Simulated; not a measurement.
# AlH₃Cl (doublet): from Hartree-Fock to the top rungs at distance Al1–H4 along a hydrogen transfer = 1.761 Å, cc-pVDZ

Aim: climb from Hartree-Fock through coupled cluster and multireference methods for AlH₃Cl (doublet) at one geometry and basis, and see what each rung misses.

The runs use an electronic-structure code, Gaussian basis; cc-pVDZ, core rule «outside noble gas», up to 10 orbitals frozen.

To be run: UHF; CCSD(T) on ROHF; CCSD(T) on UHF; BCCD(T) on ROHF; CISD; CCSDT(Q) on ROHF; CCSDT(Q) on UHF; CASSCF and MRCISD+Q, 3 electrons in 3 orbitals; CASSCF and NEVPT2, 3 electrons in 3 orbitals.

13 further runs of the same task are left out: 9 for a known fault of the program, 4 that didn't finish.

### 1 The system

The geometry derives from fragments relaxed apart (PBE0/def2-TZVP) and kept rigid, so it is no stationary point. A hydrogen atom is moved between rigid fragments.

5 atoms, charge 0, spin multiplicity 2.

Atoms are counted from 1 here; the program's logs count them from 0.

Bond lengths: Al1–H2 1.586 Å, Al1–H3 1.586 Å, Al1–H4 1.761 Å, H4–Cl5 1.583 Å. Angles: H2–Al1–H3 120.0°, H2–Al1–H4 120.0°, H3–Al1–H4 120.0°, Al1–H4–Cl5 180.0°.

In the tables R marks a restricted open-shell determinant and U an unrestricted one; 'pair' is the active space of 3 electrons in 3 orbitals; energies count from the table's Hartree-Fock row.

### 2 UHF

in.yaml

```yaml
crystal:
  periodic: [false, false, false]
  atoms:
    - {symbol: Al, position_ang: [-1.813846, 0.000000, 0.000000]}
    - {symbol: H, position_ang: [-2.606770, 1.373384, 0.000000]}
    - {symbol: H, position_ang: [-2.606770, -1.373384, 0.000000]}
    - {symbol: H, position_ang: [-0.052846, 0.000000, 0.000000]}
    - {symbol: Cl, position_ang: [1.530154, 0.000000, 0.000000]}
basis:
  gaussian: {orbitals: cc-pVDZ}
magnetization: {spin_polarized: true, initial_magnetization: 1}
hamiltonian: {xc: hf}
output: {orbitals: {seedname: orbitals}}
```

Started as:

```bash
> dft run in.yaml --threads 1 --pin off --events-out ev --progress --plain --max-ram 2393MiB
```

The program printed:

```text
Functional definition: HF
  name "HF"
  cite "Fock, Z. Phys. 61, 126 (1930) doi:10.1007/BF01340294"
  parent pbe
  exchange = exact_x
  correlation = 0
506 factors; integrals over basis functions are off by at most 1.0e-3 eV
mean field evaluation 1: about -19130.8645 eV, gradient 1.1e1 eV
mean field evaluation 2: about -19130.8657 eV, gradient 1.1e1 eV
mean field evaluation 4: about -19132.0893 eV, gradient 1.6e0 eV
mean field evaluation 8: about -19132.1598 eV, gradient 1.2e-1 eV
mean field -19132.16033444 eV, -703.0939240467 hartree, gradient 9.8e-6 eV, S^2 0.773742; 0 other end points of the search recorded, 0 dependent functions left out
reference -19132.16033444 eV, -703.0939240467 hartree; 17, 16 occupied and 34, 35 virtual orbitals, 506 factors
Total energy: -19132.16033444 eV, -703.0939240467 hartree
```

Wall time 0.48 s (1 thread of Arm Neoverse V1, shared host).

From the report: ⟨S²⟩ of the determinant 0.774 (pure doublet: 0.75).

### 3 CCSD(T) on ROHF

in.yaml: that of step 2 with these lines changed.

```diff
@@ -10,4 +10,4 @@
   gaussian: {orbitals: cc-pVDZ}
-magnetization: {spin_polarized: true, initial_magnetization: 1}
-hamiltonian: {xc: hf}
-output: {orbitals: {seedname: orbitals}}
+magnetization: {spin_polarized: false, initial_magnetization: 1}
+correlation: {method: ccsd_t, electrons: outside_noble_gas}
+output: {forces: true}
```

Same command.

The program printed, shortened:

```text
Functional definition: HF
  name "HF"
  cite "Fock, Z. Phys. 61, 126 (1930) doi:10.1007/BF01340294"
  parent pbe
[...]
506 factors; integrals over basis functions are off by at most 1.0e-3 eV
[...]
mean field -19131.98398212 eV, -703.0874432185 hartree, gradient 2.8e-6 eV, S^2 0.750000; 3 other end points of the search recorded, 0 dependent functions left out
determinant -19131.98398212 eV, -703.0874432185 hartree, with singles and doubles -19138.80549395 eV, -703.3381291544 hartree
determinant -19129.55951445 eV, -702.9983456751 hartree, with singles and doubles -19136.21962566 eV, -703.2431002474 hartree
determinant -19129.54378282 eV, -702.9977675483 hartree, with singles and doubles -19136.20348806 eV, -703.2425072017 hartree
determinant -19128.76475496 eV, -702.9691388023 hartree, with singles and doubles -19136.03435239 eV, -703.2362915802 hartree
[...]
reference -19131.98398212 eV, -703.0874432185 hartree; 7, 6 occupied and 34, 35 virtual orbitals, 506 factors
second order -5.79652537 eV of doubles, -0.09133714 eV of singles
cycle   1  -6.82144877 eV  change    6.3e-5 eV  update   4.4e-4
[...]
cycle   8  -6.82144804 eV  change    2.7e-6 eV  update   8.0e-7
perturbative correction -0.12125095 eV, -0.0044558903 hartree
[...]
Total energy: -19138.92668112 eV, -703.3425827006 hartree
Atom 0 at    -1.813846     0.000000     0.000000 Å, force    -0.495602    -0.000000     0.000000 eV/Å
Atom 1 at    -2.606770     1.373384     0.000000 Å, force     0.106750     0.092006     0.000000 eV/Å
Atom 2 at    -2.606770    -1.373384     0.000000 Å, force     0.106750    -0.092006     0.000000 eV/Å
Atom 3 at    -0.052846     0.000000     0.000000 Å, force     0.731501     0.000000    -0.000000 eV/Å
Atom 4 at     1.530154     0.000000     0.000000 Å, force    -0.449399    -0.000000    -0.000000 eV/Å
Dipole moment:    -0.558383     0.000000    -0.000000 e Å
```

It took 7 s on 1 thread of Arm Neoverse V1, shared host.

From the report: correlation -6.9427 eV; T1 0.017; largest double amplitude 0.04.

### 4 CCSD(T) on UHF

in.yaml: that of step 3 with these lines changed.

```diff
@@ -10,3 +10,3 @@
   gaussian: {orbitals: cc-pVDZ}
-magnetization: {spin_polarized: false, initial_magnetization: 1}
+magnetization: {spin_polarized: true, initial_magnetization: 1}
 correlation: {method: ccsd_t, electrons: outside_noble_gas}
```

Launched as before.

The program printed, shortened:

```text
Functional definition: HF
  name "HF"
  cite "Fock, Z. Phys. 61, 126 (1930) doi:10.1007/BF01340294"
  parent pbe
[...]
506 factors; integrals over basis functions are off by at most 1.0e-3 eV
[...]
mean field -19132.16033444 eV, -703.0939240467 hartree, gradient 2.7e-6 eV, S^2 0.773742; 2 other end points of the search recorded, 0 dependent functions left out
determinant -19132.16033444 eV, -703.0939240467 hartree, with singles and doubles -19138.81079425 eV, -703.3383239367 hartree
determinant -19129.67402832 eV, -703.0025539820 hartree, with singles and doubles -19136.22243865 eV, -703.2432036229 hartree
determinant -19129.65822422 eV, -703.0019731919 hartree, with singles and doubles -19136.20631403 eV, -703.2426110541 hartree
10 core orbitals not correlated: weight in the atoms' cores, before any rotation towards them, 1.000 or more for the frozen orbitals, at most 0.000 for the correlated occupied ones
reference -19132.16033444 eV, -703.0939240467 hartree; 7, 6 occupied and 34, 35 virtual orbitals, 506 factors
second order -5.64972448 eV of doubles, -0.00000000 eV of singles
cycle   1  -6.65046827 eV  change   -8.5e-6 eV  update   6.4e-4
[...]
cycle   8  -6.65065644 eV  change    9.9e-7 eV  update   5.9e-7
perturbative correction -0.11501289 eV, -0.0042266457 hartree
[...]
Total energy: -19138.92600377 eV, -703.3425578085 hartree
Atom 0 at    -1.813846     0.000000     0.000000 Å, force    -0.494851     0.000000    -0.000000 eV/Å
Atom 1 at    -2.606770     1.373384     0.000000 Å, force     0.107394     0.091458     0.000000 eV/Å
Atom 2 at    -2.606770    -1.373384     0.000000 Å, force     0.107394    -0.091458    -0.000000 eV/Å
Atom 3 at    -0.052846     0.000000     0.000000 Å, force     0.729087    -0.000000     0.000000 eV/Å
Atom 4 at     1.530154     0.000000     0.000000 Å, force    -0.449025    -0.000000    -0.000000 eV/Å
Dipole moment:    -0.558883     0.000000     0.000000 e Å
```

Wall time 6.5 s (1 thread of Arm Neoverse V1, shared host).

From the report: ⟨S²⟩ of the determinant 0.774 (pure doublet: 0.75); correlation -6.7657 eV; T1 0.014; largest double amplitude 0.04.

### 5 BCCD(T) on ROHF

in.yaml: that of step 4 with these lines changed.

```diff
@@ -10,4 +10,3 @@
   gaussian: {orbitals: cc-pVDZ}
-magnetization: {spin_polarized: true, initial_magnetization: 1}
-correlation: {method: ccsd_t, electrons: outside_noble_gas}
-output: {forces: true}
+magnetization: {spin_polarized: false, initial_magnetization: 1}
+correlation: {method: bccd_t, electrons: outside_noble_gas}
```

Same command.

The program printed, shortened:

```text
Functional definition: HF
  name "HF"
  cite "Fock, Z. Phys. 61, 126 (1930) doi:10.1007/BF01340294"
  parent pbe
[...]
506 factors; integrals over basis functions are off by at most 1.0e-3 eV
[...]
mean field -19131.98398212 eV, -703.0874432185 hartree, gradient 2.8e-6 eV, S^2 0.750000; 3 other end points of the search recorded, 0 dependent functions left out
determinant -19131.98398212 eV, -703.0874432185 hartree, with singles and doubles -19138.80549395 eV, -703.3381291544 hartree
determinant -19129.55951445 eV, -702.9983456751 hartree, with singles and doubles -19136.21962566 eV, -703.2431002474 hartree
determinant -19129.54378282 eV, -702.9977675483 hartree, with singles and doubles -19136.20348806 eV, -703.2425072017 hartree
determinant -19128.76475496 eV, -702.9691388023 hartree, with singles and doubles -19136.03435239 eV, -703.2362915802 hartree
10 core orbitals not correlated: weight in the atoms' cores, before any rotation towards them, 1.000 or more for the frozen orbitals, at most 0.000 for the correlated occupied ones
reference -19131.98398212 eV, -703.0874432185 hartree; 7, 6 occupied and 34, 35 virtual orbitals, 506 factors
second order -5.79652537 eV of doubles, -0.09133714 eV of singles
cycle   1  -6.82343142 eV  change   -1.9e-3 eV  update   3.9e-3
[...]
cycle   7  -6.82129210 eV  change   -3.0e-6 eV  update   1.2e-5
perturbative correction -0.12136092 eV, -0.0044599317 hartree
Total energy: -19138.92663515 eV, -703.3425810113 hartree
```

It took 3.8 s on 1 thread of Arm Neoverse V1, shared host.

From the report: correlation -6.9427 eV; largest double amplitude 0.04.

### 6 CISD

in.yaml: that of step 5 with these lines changed.

```diff
@@ -11,2 +11,2 @@
 magnetization: {spin_polarized: false, initial_magnetization: 1}
-correlation: {method: bccd_t, electrons: outside_noble_gas}
+correlation: {active_space: {ras: {orbitals: [6, 1, 34], electrons: 13, max_holes: 2, max_particles: 2}, fixed_orbitals: true}}
```

Launched as before.

The program printed:

```text
Functional definition: HF
  name "HF"
  cite "Fock, Z. Phys. 61, 126 (1930) doi:10.1007/BF01340294"
  parent pbe
  exchange = exact_x
  correlation = 0
506 factors; integrals over basis functions are off by at most 1.0e-3 eV
mean field evaluation 1: about -19130.7879 eV, gradient 1.3e1 eV
mean field evaluation 2: about -19130.7890 eV, gradient 1.3e1 eV
mean field evaluation 4: about -19131.9650 eV, gradient 1.2e0 eV
mean field evaluation 8: about -19131.9840 eV, gradient 6.4e-3 eV
mean field -19131.98398212 eV, -703.0874432185 hartree, gradient 2.8e-6 eV, S^2 0.750000; 0 other end points of the search recorded, 0 dependent functions left out
reference -19131.98398212 eV, -703.0874432185 hartree; 17, 16 occupied and 34, 35 virtual orbitals, 506 factors
state -19138.25260627 eV, -703.3178109068 hartree
Total energy: -19138.25260627 eV, -703.3178109068 hartree
```

Run time: 3.4 s. Hardware: 1 thread of Arm Neoverse V1, shared host.

From the report: 29,323 determinants.

### 7 CCSDT(Q) on ROHF

in.yaml: that of step 6 with these lines changed.

```diff
@@ -11,2 +11,2 @@
 magnetization: {spin_polarized: false, initial_magnetization: 1}
-correlation: {active_space: {ras: {orbitals: [6, 1, 34], electrons: 13, max_holes: 2, max_particles: 2}, fixed_orbitals: true}}
+correlation: {method: ccsdt_q, electrons: outside_noble_gas}
```

The command is unchanged.

The program printed, shortened:

```text
Functional definition: HF
  name "HF"
  cite "Fock, Z. Phys. 61, 126 (1930) doi:10.1007/BF01340294"
  parent pbe
[...]
952 factors; integrals over basis functions are off by at most 2.2e-7 eV
[...]
mean field -19131.98404274 eV, -703.0874454462 hartree, gradient 3.0e-6 eV, S^2 0.750000; 3 other end points of the search recorded, 0 dependent functions left out
determinant -19131.98404274 eV, -703.0874454462 hartree, with singles and doubles -19138.80558005 eV, -703.3381323185 hartree
determinant -19129.55957020 eV, -702.9983477238 hartree, with singles and doubles -19136.21969591 eV, -703.2431028293 hartree
determinant -19129.54383803 eV, -702.9977695771 hartree, with singles and doubles -19136.20355791 eV, -703.2425097687 hartree
determinant -19128.76484543 eV, -702.9691421271 hartree, with singles and doubles -19136.03446327 eV, -703.2362956550 hartree
10 core orbitals not correlated: weight in the atoms' cores, before any rotation towards them, 1.000 or more for the frozen orbitals, at most 0.000 for the correlated occupied ones
reference -19131.98404274 eV, -703.0874454462 hartree; 7, 6 occupied and 34, 35 virtual orbitals, 952 factors
second order -5.79658887 eV of doubles, -0.09133763 eV of singles
cycle   1  -6.56699075 eV  change   -6.8e-1 eV  update   6.8e-2
[...]
cycle  16  -6.96387756 eV  change   -6.1e-7 eV  update   5.0e-7
perturbative correction -0.01016401 eV, -0.0003735203 hartree
Total energy: -19138.95808430 eV, -703.3437367464 hartree
```

Wall time 55 s (1 thread of Arm Neoverse V1, shared host); peak memory 0.7 GiB.

From the report: correlation -6.9740 eV; T1 0.017; largest double amplitude 0.04.

### 8 CCSDT(Q) on UHF

in.yaml: that of step 7 with these lines changed.

```diff
@@ -10,3 +10,3 @@
   gaussian: {orbitals: cc-pVDZ}
-magnetization: {spin_polarized: false, initial_magnetization: 1}
+magnetization: {spin_polarized: true, initial_magnetization: 1}
 correlation: {method: ccsdt_q, electrons: outside_noble_gas}
```

The command is unchanged.

The program printed, shortened:

```text
Functional definition: HF
  name "HF"
  cite "Fock, Z. Phys. 61, 126 (1930) doi:10.1007/BF01340294"
  parent pbe
[...]
952 factors; integrals over basis functions are off by at most 2.2e-7 eV
[...]
mean field -19132.16039625 eV, -703.0939263182 hartree, gradient 2.7e-6 eV, S^2 0.773742; 2 other end points of the search recorded, 0 dependent functions left out
determinant -19132.16039625 eV, -703.0939263182 hartree, with singles and doubles -19138.81088042 eV, -703.3383271036 hartree
determinant -19129.67408421 eV, -703.0025560358 hartree, with singles and doubles -19136.22250898 eV, -703.2432062077 hartree
determinant -19129.65827954 eV, -703.0019752252 hartree, with singles and doubles -19136.20638401 eV, -703.2426136259 hartree
10 core orbitals not correlated: weight in the atoms' cores, before any rotation towards them, 1.000 or more for the frozen orbitals, at most 0.000 for the correlated occupied ones
reference -19132.16039625 eV, -703.0939263182 hartree; 7, 6 occupied and 34, 35 virtual orbitals, 952 factors
second order -5.64978599 eV of doubles, -0.00000000 eV of singles
cycle   1  -6.37128639 eV  change   -7.2e-1 eV  update   7.0e-2
[...]
cycle  16  -6.78807500 eV  change   -1.0e-6 eV  update   6.3e-7
perturbative correction -0.00986624 eV, -0.0003625775 hartree
Total energy: -19138.95833749 eV, -703.3437460507 hartree
```

Run time: 45 s. Hardware: 1 thread of Arm Neoverse V1, shared host; peak memory 0.55 GiB.

From the report: ⟨S²⟩ of the determinant 0.774 (pure doublet: 0.75); correlation -6.7979 eV; T1 0.015; largest double amplitude 0.04.

### 9 CASSCF and MRCISD+Q, 3 electrons in 3 orbitals

in.yaml: that of step 8 with these lines changed.

```diff
@@ -10,3 +10,3 @@
   gaussian: {orbitals: cc-pVDZ}
-magnetization: {spin_polarized: true, initial_magnetization: 1}
-correlation: {method: ccsdt_q, electrons: outside_noble_gas}
+magnetization: {spin_polarized: false, initial_magnetization: 1}
+correlation: {method: fic_mrcisd_q, electrons: outside_noble_gas, active_space: {window: {electrons: 3, orbitals: 3}}}
```

Launched as before.

The program printed, shortened:

```text
Functional definition: HF
  name "HF"
  cite "Fock, Z. Phys. 61, 126 (1930) doi:10.1007/BF01340294"
  parent pbe
[...]
506 factors; integrals over basis functions are off by at most 1.0e-3 eV
[...]
mean field -19131.98398212 eV, -703.0874432185 hartree, gradient 2.8e-6 eV, S^2 0.750000; 0 other end points of the search recorded, 0 dependent functions left out
reference -19131.98398212 eV, -703.0874432185 hartree; 17, 16 occupied and 34, 35 virtual orbitals, 506 factors
state -19132.48217485 eV, -703.1057514635 hartree
contracted CI cycle   1: correlation 0.00000000 eV, 0.0000000000 hartree, residual 2.01e1 eV
contracted CI cycle   2: correlation -5.71206025 eV, -0.2099143424 hartree, residual 2.82e0 eV
contracted CI cycle   3: correlation -5.84796995 eV, -0.2149089318 hartree, residual 6.66e-1 eV
contracted CI cycle   4: correlation -5.85589974 eV, -0.2152003463 hartree, residual 1.80e-1 eV
contracted CI cycle   5: correlation -5.85657705 eV, -0.2152252369 hartree, residual 5.89e-2 eV
contracted CI cycle   6: correlation -5.85664885 eV, -0.2152278753 hartree, residual 1.80e-2 eV
contracted CI cycle   7: correlation -5.85665515 eV, -0.2152281069 hartree, residual 5.51e-3 eV
contracted CI cycle   8: correlation -5.85665573 eV, -0.2152281283 hartree, residual 1.60e-3 eV
contracted CI cycle   9: correlation -5.85665578 eV, -0.2152281300 hartree, residual 4.78e-4 eV
state -19132.48217485 eV, -703.1057514635 hartree; corrected -19138.91379800 eV, -703.3421092547 hartree
Total energy: -19138.91379800 eV, -703.3421092547 hartree
```

Wall time 1.6 s (1 thread of Arm Neoverse V1, shared host).

From the report: 9 determinants; active occupations 1.97, 1.00, 0.03.

### 10 CASSCF and NEVPT2, 3 electrons in 3 orbitals

in.yaml: that of step 9 with these lines changed.

```diff
@@ -11,2 +11,2 @@
 magnetization: {spin_polarized: false, initial_magnetization: 1}
-correlation: {method: fic_mrcisd_q, electrons: outside_noble_gas, active_space: {window: {electrons: 3, orbitals: 3}}}
+correlation: {method: sc_nevpt2, electrons: outside_noble_gas, active_space: {window: {electrons: 3, orbitals: 3}}}
```

The command is unchanged.

The program printed:

```text
Functional definition: HF
  name "HF"
  cite "Fock, Z. Phys. 61, 126 (1930) doi:10.1007/BF01340294"
  parent pbe
  exchange = exact_x
  correlation = 0
506 factors; integrals over basis functions are off by at most 1.0e-3 eV
mean field evaluation 1: about -19130.7879 eV, gradient 1.3e1 eV
mean field evaluation 2: about -19130.7890 eV, gradient 1.3e1 eV
mean field evaluation 4: about -19131.9650 eV, gradient 1.2e0 eV
mean field evaluation 8: about -19131.9840 eV, gradient 6.4e-3 eV
mean field -19131.98398212 eV, -703.0874432185 hartree, gradient 2.8e-6 eV, S^2 0.750000; 0 other end points of the search recorded, 0 dependent functions left out
reference -19131.98398212 eV, -703.0874432185 hartree; 17, 16 occupied and 34, 35 virtual orbitals, 506 factors
state -19132.48217485 eV, -703.1057514635 hartree
state -19132.48217485 eV, -703.1057514635 hartree; corrected -19137.86862744 eV, -703.3036999452 hartree
Total energy: -19137.86862744 eV, -703.3036999452 hartree
```

Wall time 1.3 s (1 thread of Arm Neoverse V1, shared host).

From the report: 9 determinants; active occupations 1.97, 1.00, 0.03.

### 11 The ladder

The yardstick is UCCSDT(Q), where the cluster series has nearly closed. Rows without a time come out of other runs: HF, MP2 and CCSD of CCSD(T), CCSDT of CCSDT(Q), CASSCF and MRCISD of the multireference runs. The times of RCCSD(T), UCCSD(T) include forces.

Differences are taken before rounding.

| method | energy from the lowest RHF (meV) | from UCCSDT(Q) (meV) | time |
| --- | --- | --- | --- |
| RHF | 0.0 | +6974.4 |  |
| UHF | -176.4 | +6798.0 |  |
| RMP2 | -5887.9 | +1086.5 |  |
| UMP2 | -5826.1 | +1148.3 |  |
| CISD | -6268.6 | +705.7 | 3.4 s |
| RCCSD | -6821.4 | +152.9 |  |
| UCCSD | -6827.0 | +147.3 |  |
| RCCSD(T) | -6942.7 | +31.7 | 7 s |
| UCCSD(T) | -6942.0 | +32.3 | 6.5 s |
| BCCD(T) | -6942.7 | +31.7 | 3.8 s |
| RCCSDT | -6963.9 | +10.4 |  |
| UCCSDT | -6964.5 | +9.9 |  |
| RCCSDT(Q) | -6974.1 | +0.3 | 55 s |
| UCCSDT(Q) | -6974.4 | 0 | 45 s |
| CASSCF pair | -498.2 | +6476.2 |  |
| NEVPT2 pair | -5884.6 | +1089.7 | 1.3 s |
| MRCISD pair | -6354.8 | +619.5 |  |
| MRCISD+Q pair | -6929.8 | +44.5 | 1.6 s |

Among the levels timed on like hardware and quicker than the yardstick, those that no quicker one beats, quickest first: NEVPT2 pair (1.3 s, +1089.7 meV); MRCISD+Q pair (1.6 s, +44.5 meV); BCCD(T) (3.8 s, +31.7 meV); RCCSD(T) (7 s, +31.7 meV).

### 12 Results

| quantity | value |
| --- | --- |
| UCCSDT(Q) below the RHF energy | -6.9744 eV |
| RMP2 from UCCSDT(Q) | +1086.5 meV |
| UMP2 from UCCSDT(Q) | +1148.3 meV |
| RCCSD from UCCSDT(Q) | +152.9 meV |
| RCCSD(T) from UCCSDT(Q) | +31.7 meV |
| UCCSD(T) from UCCSDT(Q) | +32.3 meV |
| RCCSDT(Q) from UCCSDT(Q) | +0.3 meV |
| NEVPT2 pair from UCCSDT(Q) | +1089.7 meV |
| MRCISD+Q pair from UCCSDT(Q) | +44.5 meV |
| levels within 1 kcal/mol (43 meV) | RCCSD(T), UCCSD(T), BCCD(T), RCCSDT, UCCSDT, RCCSDT(Q) |
| T1 diagnostic | 0.017 |

What this shows: RCCSD(T) misses by +31.7 meV, 0.5 % of the correlation energy. Of the multireference levels listed MRCISD+Q pair comes nearest in total energy (+44.5 meV), which doesn't show that its space is the better one. These misses are within one basis, not against nature; the frozen cores of restricted and unrestricted runs differ, which can shift their rows.

For cost: RCCSD(T) gets within 31.7 meV in 7 s, where UCCSDT(Q) took 45 s; the quickest level in the cost chart, NEVPT2 pair, takes 1.3 s and misses by 1089.7 meV.
